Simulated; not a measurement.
With plane-wave PAW PBE, CdTe in the zinc blende structure (F-43m) relaxes to a = 6.619 Å. Cd has 4 nearest neighbours from 2.87 Å (tetrahedral); Te has 4 nearest neighbours from 2.87 Å (tetrahedral). Against the elements it lies at -0.46 eV/atom, with no fitted shifts.

It is gapped at this level: 0.58 eV (direct). The valence maximum lies at Γ and the conduction minimum at Γ. Gap from PBE with spin–orbit coupling: 0.32 eV. The electron mass is 0.052 mₑ (isotropic).

The bulk modulus is 35.1 GPa.

Measured, for comparison: gap (eV) 1.63 [direct; static lattice; as given in Anna Miglio, Véronique Brousseau-Couture, Emile Godbout et al., npj Computational Materials (2020), arXiv:2011.12765] against 0.58 (0.32 with spin–orbit coupling); a (Å) 6.480 [room temperature; as given in M J Lucero, T M Henderson, G E Scuseria, Journal of Physics Condensed Matter (2012), arXiv:1111.4515] against 6.619; B₀ (GPa) 43.7 [room temperature; as given in arXiv:2303.01780] against 35.1. The calculation is for a static lattice.

Symmetry was held in the PBE relaxation. The references are the lowest solids computed at this level, not always the standard phases. Scalar-relativistic: spin–orbit coupling is off unless named, which matters more the heavier the elements.

Potentials: the earlier of the program's two PAW sets.
